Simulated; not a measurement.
With DFT-PBE with PAW potentials, BaSnO3 in the cubic perovskite structure (Pm-3m) relaxes to a = 4.176 Å. Sn has 6 nearest neighbours from 2.09 Å (octahedral); Ba has 12 nearest neighbours from 2.95 Å (cuboctahedral). Its formation energy from the elements is -2.15 eV/atom, with no fitted shifts.

It is gapped at this level: 0.48 eV (indirect). The valence maximum lies at R and the conduction minimum at Γ. HSE06 on the same cell gives 2.08 eV. Gap from PBE with spin–orbit coupling: 0.48 eV. The electron mass is 0.13 mₑ (isotropic).

An equation-of-state fit gives a bulk modulus of 134 GPa. The relaxed-ion elastic constants in GPa are C11 = 250, C12 = 76.2, C44 = 89.6. The elastic constants imply a Debye temperature near 483 K. Perturbation theory gives ε∞ = 5.21. Letting the ions move raises it to ε0 = 24.7. Born charges are Sn +4.50, Ba +2.76, O -2.42 e. The phonon dispersion is unstable, down to 54i cm⁻¹. Without the LO–TO term the highest mode at Γ lies at 568 cm^-1. Bader charges are Sn +2.43, Ba +1.55, O -1.33 e.

Measured, for comparison: gap (eV) 2.95 [indirect, from the absorption edge of a single crystal; temperature not stated; as given in Hyung Joon Kim, Useong Kim, Tai Hoon Kim et al., Physical Review B (2012), arXiv:1207.0764] against 0.48 (0.48 with spin–orbit coupling); HSE06 2.08; a (Å) 4.116 [temperature not stated; as given in Woong-Jhae Lee, Hyung Joon Kim, Jeonghun Kang et al., Annual Review of Materials Research (2017), arXiv:1707.09778] against 4.176; ε∞ 3.30 [temperature not stated; as given in Jiangang He, Cesare Franchini, Journal of Physics Condensed Matter (2017), arXiv:1706.08159] against 5.21. The calculation is for a static lattice.

The cell was relaxed with PBE under the symmetry of its start. The references are the lowest solids computed at this level, not always the standard phases (solids in place of the gases). Scalar-relativistic: spin–orbit coupling is off unless named, which matters more the heavier the elements.

Potentials: the later of the program's two PAW sets.
